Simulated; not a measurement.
Antifluorite Mg₂Sn was calculated with r²SCAN0 (plane waves, PAW).

Numerical settings: plane-wave cutoff 520 eV, 6×6×6 k mesh, Fermi–Dirac smearing 0.01 eV, scalar-relativistic PAW data made under PBE.

The cell has the measured lattice: a = 6.766 Å, b = 6.766 Å, c = 6.766 Å, α = 90.00°, β = 90.00°, γ = 90.00°.

Question: Predict the band gap and smallest direct gap on the k points sampled.

Answer: 
* **band gap**: 1.00 eV (on the SCF k mesh)
* **smallest direct gap on the k points sampled**: 2.91 eV

Measured, for comparison: band gap 0.36 eV (temperature not stated, not corrected to a static lattice, indirect, Γ–X; as tabulated in Ryu et al. (2019), arXiv:1905.06140).

Note: cell and atoms aren't relaxed at this level (pressure -0.6 GPa).

Spin–orbit coupling is not included.

Static lattice: no zero-point or thermal effects.

The result took around 60 core-seconds (rough).

The program is a quantum-chemistry and plane-wave code.
